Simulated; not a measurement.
# BH₈NSi: one molecule under many settings

How do the results and run time of BH₈NSi respond when the settings are drawn wide?

Program: an electronic-structure code, Gaussian basis. Level of theory: the settings change from run to run. These are calculated values, not measurements.

**1. The molecule**

The geometry comes from an earlier relaxation with PBE0-D4 in a triple-zeta def2 set; it is a stationary point, not always the lowest conformer.

11 atoms, charge 0, spin multiplicity 1.

Atoms are counted from 1 here; the program's logs count them from 0.

Bond lengths: B1–N2 1.653 Å, B1–H4 1.214 Å, B1–H5 1.211 Å, B1–H6 1.214 Å, N2–Si3 1.795 Å, N2–H7 1.016 Å, N2–H8 1.016 Å, Si3–H9 1.475 Å, Si3–H10 1.475 Å, Si3–H11 1.487 Å. Angles: N2–B1–H4 105.1°, N2–B1–H5 106.4°, N2–B1–H6 105.1°, H4–B1–H5 113.3°, H4–B1–H6 112.7°, H5–B1–H6 113.3°, B1–N2–Si3 108.6°, B1–N2–H7 108.7°, B1–N2–H8 108.7°, Si3–N2–H7 112.1°, Si3–N2–H8 112.1°, H7–N2–H8 106.5°, N2–Si3–H9 107.1°, N2–Si3–H10 107.1°, N2–Si3–H11 108.2°, H9–Si3–H10 113.6°, H9–Si3–H11 110.3°, H10–Si3–H11 110.3°.

**2. B97M-V/aug-pcseg-2**

Set apart from the defaults: finite nuclei.

in.yaml reads:

```yaml
crystal:
  periodic: [false, false, false]
  atoms:
    - {symbol: B, position_ang: [0.421567, 1.357500, 0.064061]}
    - {symbol: N, position_ang: [0.365285, -0.196262, 0.625695]}
    - {symbol: Si, position_ang: [-0.642153, -1.173498, -0.493382]}
    - {symbol: H, position_ang: [-0.734377, 1.727000, 0.039840]}
    - {symbol: H, position_ang: [1.106718, 1.979556, 0.844980]}
    - {symbol: H, position_ang: [0.910515, 1.275689, -1.043877]}
    - {symbol: H, position_ang: [1.314692, -0.551734, 0.695441]}
    - {symbol: H, position_ang: [-0.010151, -0.187628, 1.569930]}
    - {symbol: H, position_ang: [-1.994266, -0.584237, -0.487559]}
    - {symbol: H, position_ang: [0.013028, -1.134516, -1.814240]}
    - {symbol: H, position_ang: [-0.685556, -2.568771, 0.019711]}
basis:
  gaussian: {orbitals: aug-pcseg-2, nuclear_model: gaussian}
hamiltonian: {xc: {name: B97M-V}}
output: {forces: true}
```

Run with:

```sh
> dft run in.yaml --threads 4 --pin off --events-out ev --progress --plain --max-ram 10444MiB
```

Output, shortened:

```text
Functional definition: B97M-V
  name "B97M-V"
  cite "Mardirossian & Head-Gordon, J. Chem. Phys. 142, 074111 (2015) doi:10.1063/1.4907719"
  cite "Becke, J. Chem. Phys. 107, 8554 (1997) doi:10.1063/1.475007"
  cite "Vydrov & Van Voorhis, J. Chem. Phys. 133, 244103 (2010) doi:10.1063/1.3521275"
  # Of w^i u^j: cxij and so on, Table III.
[...]
  gx(w, u) = cx00 + cx01*u + cx02*u^2 + (cx10 + cx11*u)*w
  gss(w, u) = css00 + css02*u^2 + css10*w + (css32*w^3 + css42*w^4)*u^2
  gos(w, u) = cos00 + cos01*u + cos03*u^3 + cos10*w + cos32*w^3*u^2
[...]
      + integral(e_c_pw_mod_opposite_spin*gos(b97_w_opposite, b97_u_opposite)) + vv10(b, c)
1210 factors; their error is unknown
[...]
mean field -10173.75902035 eV, -373.8787479761 hartree, gradient 3.5e-5 eV, S^2 0.000000; 0 other end points of the search recorded, 0 dependent functions left out
[...]
reference -10173.75912321 eV, -373.8787517563 hartree; 17, 17 occupied and 309, 309 virtual orbitals, 1210 factors
Total energy: -10173.75912321 eV, -373.8787517563 hartree
Atom 0 at     0.421567     1.357500     0.064061 Å, force     0.044320     0.189929    -0.012389 eV/Å
Atom 1 at     0.365285    -0.196262     0.625695 Å, force     0.036975    -0.128938     0.109851 eV/Å
Atom 2 at    -0.642153    -1.173498    -0.493382 Å, force    -0.030944    -0.034321    -0.032442 eV/Å
Atom 3 at    -0.734377     1.727000     0.039840 Å, force     0.111663    -0.039288     0.005070 eV/Å
Atom 4 at     1.106718     1.979556     0.844980 Å, force    -0.067233    -0.055301    -0.078877 eV/Å
Atom 5 at     0.910515     1.275689    -1.043877 Å, force    -0.046146     0.004024     0.109194 eV/Å
Atom 6 at     1.314692    -0.551734     0.695441 Å, force    -0.242034     0.077826     0.028451 eV/Å
Atom 7 at    -0.010151    -0.187628     1.569930 Å, force     0.131471    -0.024778    -0.218082 eV/Å
Atom 8 at    -1.994266    -0.584237    -0.487559 Å, force     0.134922    -0.070851    -0.003107 eV/Å
Atom 9 at     0.013028    -1.134516    -1.814240 Å, force    -0.072008    -0.014028     0.133570 eV/Å
Atom 10 at    -0.685556    -2.568771     0.019711 Å, force    -0.000987     0.095726    -0.041239 eV/Å
Dipole moment:    -0.042026    -0.919941     0.319389 e Å
```

Wall time 10 s (4 threads of Arm Neoverse V2, shared host); peak memory 0.54 GiB.

Largest force 0.256 eV/Å, dipole 4.68 D.

**3. HSE06/cc-pVTZ**

Options: charge +1, multiplicity 2.

Edit in.yaml of step 2 so:

```diff
@@ -15,4 +15,5 @@
 basis:
-  gaussian: {orbitals: aug-pcseg-2, nuclear_model: gaussian}
-hamiltonian: {xc: {name: B97M-V}}
-output: {forces: true}
+  gaussian: {orbitals: cc-pVTZ}
+total_charge: 1
+magnetization: {spin_polarized: true, initial_magnetization: 1}
+hamiltonian: {xc: {name: HSE06}}
```

Same command.

Output, shortened:

```text
Functional definition: HSE06
  name "HSE06"
  cite "Heyd, Scuseria & Ernzerhof, J. Chem. Phys. 118, 8207 (2003) doi:10.1063/1.1564060"
  cite "Krukau, Vydrov, Izmaylov & Scuseria, J. Chem. Phys. 125, 224106 (2006) doi:10.1063/1.2404663"
  cite "Heyd & Scuseria, J. Chem. Phys. 120, 7274 (2004) doi:10.1063/1.1668634"
  cite "Ernzerhof & Perdew, J. Chem. Phys. 109, 3313 (1998) doi:10.1063/1.476928"
  cite "Perdew, Burke & Ernzerhof, Phys. Rev. Lett. 77, 3865 (1996) doi:10.1103/PhysRevLett.77.3865"
  parent pbe
[...]
  # The whole range is PBE's own exchange, as in plane waves. The composition of these papers is wPBEh.
[...]
1154 factors; their error is unknown
116 factors; integrals over basis functions are off by at most 1.1e-6 eV
[...]
mean field -10158.94531629 eV, -373.3343543933 hartree, gradient 9.2e-6 eV, S^2 0.756228; 5 other end points of the search recorded, 0 dependent functions left out
reference -10158.94536093 eV, -373.3343560338 hartree; 17, 16 occupied and 189, 190 virtual orbitals, 1154 factors
Total energy: -10158.94536093 eV, -373.3343560338 hartree
```

It took 8.5 s on 4 threads of Arm Neoverse V2, shared host; peak memory 0.64 GiB.

⟨S²⟩ 0.756.

**4. wB97X/x2c-TZVPPall**

Set apart from the defaults: high accuracy.

Edit in.yaml of step 3 so:

```diff
@@ -15,5 +15,4 @@
 basis:
-  gaussian: {orbitals: cc-pVTZ}
-total_charge: 1
-magnetization: {spin_polarized: true, initial_magnetization: 1}
-hamiltonian: {xc: {name: HSE06}}
+  gaussian: {orbitals: x2c-TZVPPall}
+hamiltonian: {xc: {name: wB97X}}
+accuracy: high
```

The command is unchanged.

Output, shortened:

```text
Functional definition: wB97X
  name "wB97X"
  cite "Chai & Head-Gordon, J. Chem. Phys. 128, 084106 (2008) doi:10.1063/1.2834918"
  cite "Becke, J. Chem. Phys. 107, 8554 (1997) doi:10.1063/1.475007"
[...]
  # The coefficients of nought are those of the uniform gas.
[...]
      + exact_x_lr(omega)
[...]
      + integral(e_c_pw_opposite_spin*poly(b97_u_opposite, 1, cos1, cos2, cos3, cos4))
3877 factors; integrals over basis functions are off by at most 3.8e-9 eV
483 factors; integrals over basis functions are off by at most 2.2e-9 eV
[...]
mean field -10192.77390236 eV, -374.5775320013 hartree, gradient 5.5e-8 eV, S^2 0.000000; 0 other end points of the search recorded, 0 dependent functions left out
reference -10192.77389851 eV, -374.5775318601 hartree; 17, 17 occupied and 199, 199 virtual orbitals, 3877 factors
Total energy: -10192.77389851 eV, -374.5775318601 hartree
Relativity: scalar
```

It took 16 s on 4 threads of Arm Neoverse V2, shared host; peak memory 1.6 GiB.

**5. RPA/pcseg-2**

Options: charge +1, multiplicity 2, atoms shaken by 0.08 Å.

in.yaml reads:

```yaml
crystal:
  periodic: [false, false, false]
  atoms:
    - {symbol: B, position_ang: [0.408179, 1.427395, 0.029175]}
    - {symbol: N, position_ang: [0.376825, -0.218440, 0.611818]}
    - {symbol: Si, position_ang: [-0.658092, -1.156502, -0.516778]}
    - {symbol: H, position_ang: [-0.599561, 1.760883, 0.151041]}
    - {symbol: H, position_ang: [1.131813, 1.889653, 0.783457]}
    - {symbol: H, position_ang: [0.990387, 1.396450, -1.049939]}
    - {symbol: H, position_ang: [1.354223, -0.625400, 0.639075]}
    - {symbol: H, position_ang: [0.010071, -0.155774, 1.517529]}
    - {symbol: H, position_ang: [-1.989882, -0.526070, -0.421353]}
    - {symbol: H, position_ang: [-0.073417, -1.128471, -1.907741]}
    - {symbol: H, position_ang: [-0.559656, -2.606613, -0.021292]}
basis:
  gaussian: {orbitals: pcseg-2}
total_charge: 1
magnetization: {spin_polarized: true, initial_magnetization: 1}
hamiltonian: {xc: {name: PBE0}}
correlation: {method: rpa}
```

The command is unchanged.

Output, shortened:

```text
Functional definition: PBE0
  name "PBE0"
  cite "Adamo & Barone, J. Chem. Phys. 110, 6158 (1999) doi:10.1063/1.478522"
  cite "Perdew, Burke & Ernzerhof, Phys. Rev. Lett. 77, 3865 (1996) doi:10.1103/PhysRevLett.77.3865"
  parent pbe
[...]
1182 factors; integrals over basis functions are off by at most 1.0e-3 eV
[...]
mean field -10158.98232881 eV, -373.3357145783 hartree, gradient 9.4e-6 eV, S^2 0.756177; 6 other end points of the search recorded, 0 dependent functions left out
7 core orbitals not correlated: weight in the atoms' cores, before any rotation towards them, 1.000 or more for the frozen orbitals, at most 0.000 for the correlated occupied ones
reference -10132.48778462 eV, -372.3620580380 hartree; 10, 9 occupied and 189, 190 virtual orbitals, 1182 factors
Total energy: -10153.70515372 eV, -373.1417819706 hartree
```

It took 8 s on 4 threads of Arm Neoverse V2, shared host; peak memory 0.63 GiB.

⟨S²⟩ 0.756.

**6. r2SCAN0/x2c-TZVPPall**

Set apart from the defaults: multiplicity 3.

in.yaml reads:

```yaml
crystal:
  periodic: [false, false, false]
  atoms:
    - {symbol: B, position_ang: [0.421567, 1.357500, 0.064061]}
    - {symbol: N, position_ang: [0.365285, -0.196262, 0.625695]}
    - {symbol: Si, position_ang: [-0.642153, -1.173498, -0.493382]}
    - {symbol: H, position_ang: [-0.734377, 1.727000, 0.039840]}
    - {symbol: H, position_ang: [1.106718, 1.979556, 0.844980]}
    - {symbol: H, position_ang: [0.910515, 1.275689, -1.043877]}
    - {symbol: H, position_ang: [1.314692, -0.551734, 0.695441]}
    - {symbol: H, position_ang: [-0.010151, -0.187628, 1.569930]}
    - {symbol: H, position_ang: [-1.994266, -0.584237, -0.487559]}
    - {symbol: H, position_ang: [0.013028, -1.134516, -1.814240]}
    - {symbol: H, position_ang: [-0.685556, -2.568771, 0.019711]}
basis:
  gaussian: {orbitals: x2c-TZVPPall}
magnetization: {spin_polarized: true, initial_magnetization: 2}
hamiltonian: {xc: {name: r2SCAN0}}
output: {forces: true}
```

The command is unchanged.

Output, shortened:

```text
Functional definition: r2SCAN0
  name "r2SCAN0"
  cite "Bursch, Neugebauer, Ehlert & Grimme, J. Chem. Phys. 156, 134105 (2022) doi:10.1063/5.0086040"
  cite "Furness, Kaplan, Ning, Perdew & Sun, J. Phys. Chem. Lett. 11, 8208 (2020) doi:10.1021/acs.jpclett.0c02405"
  cite "Furness, Kaplan, Ning, Perdew & Sun, J. Phys. Chem. Lett. 11, 9248 (2020) doi:10.1021/acs.jpclett.0c03077"
  parent r2scan
[...]
1099 factors; their error is unknown
[...]
mean field -10184.19663605 eV, -374.2623232784 hartree, gradient 8.4e-6 eV, S^2 2.010962; 4 other end points of the search recorded, 0 dependent functions left out
[...]
reference -10184.19665047 eV, -374.2623238084 hartree; 18, 16 occupied and 198, 200 virtual orbitals, 1099 factors
Total energy: -10184.19665047 eV, -374.2623238084 hartree
Relativity: scalar
Atom 0 at     0.421567     1.357500     0.064061 Å, force    -2.775048    -4.456712    -2.360232 eV/Å
Atom 1 at     0.365285    -0.196262     0.625695 Å, force     0.995987     3.120267     0.209434 eV/Å
Atom 2 at    -0.642153    -1.173498    -0.493382 Å, force    -1.160512    -1.178574    -1.266798 eV/Å
Atom 3 at    -0.734377     1.727000     0.039840 Å, force     0.203551     0.899181     1.081371 eV/Å
Atom 4 at     1.106718     1.979556     0.844980 Å, force     0.944015     1.381468     0.859424 eV/Å
Atom 5 at     0.910515     1.275689    -1.043877 Å, force     1.203524     0.623998     0.422325 eV/Å
Atom 6 at     1.314692    -0.551734     0.695441 Å, force     0.796121    -0.593582    -0.122735 eV/Å
Atom 7 at    -0.010151    -0.187628     1.569930 Å, force    -0.581001    -0.215265     0.786907 eV/Å
Atom 8 at    -1.994266    -0.584237    -0.487559 Å, force     0.136599     0.141291     0.127097 eV/Å
Atom 9 at     0.013028    -1.134516    -1.814240 Å, force     0.118176     0.146119     0.138898 eV/Å
Atom 10 at    -0.685556    -2.568771     0.019711 Å, force     0.118589     0.131809     0.124308 eV/Å
Dipole moment:     0.216578     0.352114     0.181680 e Å
```

It took 14 s on 4 threads of Arm Neoverse V2, shared host; peak memory 0.8 GiB.

Largest force 5.756 eV/Å, dipole 2.17 D, ⟨S²⟩ 2.011.

(Continued in part 2 of 2.)
